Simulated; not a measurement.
**Al2HO (doublet): inputs that go wrong**

3 inputs are run for Al2HO (doublet) as typed; the log has to tell whether the result can be used and what must change.

Program: an electronic-structure code, Gaussian basis. Level of theory: the settings change from run to run. These are calculated values, not measurements.

17 further runs of the same task are left out: 5 that didn't finish, 12 set aside as unsound or not needed.

## 1. The geometry

The geometry is a PBE0/def2-TZVP stationary point (not a proven minimum) of the parent state, kept for this charge and spin.

4 atoms, charge 0, spin multiplicity 2.

Atoms are counted from 1 here; the program's logs count them from 0.

Bond lengths: Al1–O2 1.691 Å, Al1–H4 1.610 Å, O2–Al3 1.688 Å. Angles: O2–Al1–H4 116.0°, Al1–O2–Al3 173.6°.

## 2. Input 1

File in.yaml:

```yaml
crystal:
  periodic: [false, false, false]
  atoms:
    - {symbol: Al, position_ang: [0.000000, -0.111408, 1.648884]}
    - {symbol: O, position_ang: [0.000000, 0.054822, -0.034166]}
    - {symbol: Al, position_ang: [0.000000, 0.031868, -1.721810]}
    - {symbol: H, position_ang: [0.000000, 1.258991, 2.494483]}
basis:
  gaussian: {orbitals: 6-31G}
magnetization: {spin_polarized: false, initial_magnetization: 1}
correlation: {active_space: {window: {electrons: 1, orbitals: 3}, states: [{multiplicity: 2, weights: [1, 1, 1, 0.5]}]}}
output: {forces: true}
```

Command:

```
dft run in.yaml --threads 1 --pin off --events-out ev --progress --plain --max-ram 2393MiB
```

Standard output:

```text
Functional definition: HF
  name "HF"
  cite "Fock, Z. Phys. 61, 126 (1930) doi:10.1007/BF01340294"
  parent pbe
  exchange = exact_x
  correlation = 0
718 factors; integrals over basis functions are off by at most 1.4e-7 eV
mean field evaluation 1: about -15213.9159 eV, gradient 4.5e1 eV
mean field evaluation 2: about -15213.9262 eV, gradient 4.5e1 eV
mean field evaluation 4: about -15218.5435 eV, gradient 3.0e0 eV
mean field evaluation 8: about -15218.6180 eV, gradient 1.5e-4 eV
mean field -15218.61797155 eV, -559.2738949048 hartree, gradient 1.1e-6 eV, S^2 0.750000; 0 other end points of the search recorded, 0 dependent functions left out
reference -15218.61797155 eV, -559.2738949048 hartree; 18, 17 occupied and 19, 20 virtual orbitals, 718 factors
Error: 4 states are sought, and the space of determinants holds 3 states of this symmetry and spin
```

It took 0.36 s on 1 thread of Arm Neoverse V2, shared host.

**Diagnosis.** The run stopped with an error. It says: «4 states are sought, and the space of determinants holds 3 states of this symmetry and spin». Cure: ask for fewer states or enlarge the space.

## 3. Input 2

File in.yaml:

```yaml
crystal:
  periodic: [false, false, false]
  atoms:
    - {symbol: Al, position_ang: [0.000000, -0.111408, 1.648884]}
    - {symbol: O, position_ang: [0.000000, 0.054822, -0.034166]}
    - {symbol: Al, position_ang: [0.000000, 0.031868, -1.721810]}
    - {symbol: H, position_ang: [0.000000, 1.258991, 2.494483]}
basis:
  gaussian: {orbitals: "6-31G*", point_charges: [{charge: 0.50, position_ang: [4.794, -0.888, -0.555]}]}
magnetization: {spin_polarized: false, initial_magnetization: 1}
correlation: {method: sc_nevpt2, electrons: outside_noble_gas, active_space: {window: {electrons: 2, orbitals: 1}}}
accuracy: high
scf: {omitted_lower_state_checks: [cluster_reference]}
```

The command is unchanged.

Standard output:

```text
Functional definition: HF
  name "HF"
  cite "Fock, Z. Phys. 61, 126 (1930) doi:10.1007/BF01340294"
  parent pbe
  exchange = exact_x
  correlation = 0
these checks for a lower state are left out or cut short: cluster_reference
1006 factors; integrals over basis functions are off by at most 3.6e-9 eV
mean field evaluation 1: about -15214.8821 eV, gradient 4.6e1 eV
mean field evaluation 2: about -15214.9177 eV, gradient 4.6e1 eV
mean field evaluation 4: about -15219.6512 eV, gradient 3.0e0 eV
mean field evaluation 8: about -15219.7427 eV, gradient 1.5e-1 eV
mean field evaluation 16: about -15219.7430 eV, gradient 9.3e-9 eV
mean field -15219.74299698 eV, -559.3152388268 hartree, gradient 9.5e-9 eV, S^2 0.750000; 0 other end points of the search recorded, 0 dependent functions left out
reference -15219.74299698 eV, -559.3152388268 hartree; 18, 17 occupied and 37, 38 virtual orbitals, 1006 factors
Error: 2 electrons in 1 orbitals form no window around the highest filled level of the reference
```

Wall time 0.69 s (1 thread of Arm Neoverse V2, shared host).

What is wrong: The run stopped with an error. The active window can't be built from these electrons and orbitals. Fix: choose counts that fit the spin, the electrons and the basis.

## 4. Input 3

File in.yaml:

```yaml
crystal:
  periodic: [false, false, false]
  atoms:
    - {symbol: Al, position_ang: [0.000000, -0.111408, 1.648884]}
    - {symbol: O, position_ang: [0.000000, 0.054822, -0.034166]}
    - {symbol: Al, position_ang: [0.000000, 0.031868, -1.721810]}
    - {symbol: H, position_ang: [0.000000, 1.258991, 2.494483]}
basis:
  gaussian: {orbitals: cc-pVDZ}
magnetization: {spin_polarized: false, initial_magnetization: 1}
correlation: {method: fic_mrcisd_q, electrons: outside_noble_gas, active_space: {window: {electrons: 3, orbitals: 3}, states: [{multiplicity: 2, weights: [1, 1, 1, 1, 1, 1, 1, 1, 1, 1, 1, 1, 1, 1, 1, 1, 1, 1, 1, 1, 1, 1, 1, 1, 1, 1, 1, 1, 1, 1]}]}}
accuracy: high
scf: {lower_state_search: off}
```

The command is unchanged.

Standard output:

```text
Functional definition: HF
  name "HF"
  cite "Fock, Z. Phys. 61, 126 (1930) doi:10.1007/BF01340294"
  parent pbe
  exchange = exact_x
  correlation = 0
these checks for a lower state are left out or cut short: stability, starts, cluster_reference, orbital_swaps, neighbouring_geometries, increment
1128 factors; integrals over basis functions are off by at most 3.4e-9 eV
mean field evaluation 1: about -15215.8778 eV, gradient 4.5e1 eV
mean field evaluation 2: about -15215.8879 eV, gradient 4.5e1 eV
mean field evaluation 4: about -15220.5287 eV, gradient 2.8e0 eV
mean field evaluation 8: about -15220.6185 eV, gradient 1.2e-1 eV
mean field evaluation 16: about -15220.6187 eV, gradient 1.0e-8 eV
mean field -15220.61871766 eV, -559.3474209679 hartree, gradient 1.0e-8 eV, S^2 0.750000; 0 other end points of the search recorded, 0 dependent functions left out
reference -15220.61871766 eV, -559.3474209679 hartree; 18, 17 occupied and 37, 38 virtual orbitals, 1128 factors
Error: 30 states are sought, and the space of determinants holds 8 states of this symmetry and spin
```

It took 0.78 s on 1 thread of Arm Neoverse V2, shared host.

Diagnosis: The run stopped with an error. The list of states asked for (weights, spin or count) can't be met. To mend it, mend what the message names.

## 5. How the runs ended

```
input                  level                ended                                                                                        cause    time
    1      CASSCF(1,3)/6-31G  stopped by an error  4 states are sought, and the space of determinants holds 3 states of this symmetry and spin  0.36 s
    2     NEVPT2(2,1)/6-31G*  stopped by an error                           the active window can't be built from these electrons and orbitals  0.69 s
    3  MRCISD+Q(3,3)/cc-pVDZ  stopped by an error                           the list of states asked for (weights, spin or count) can't be met  0.78 s
```

3 stopped by an error.
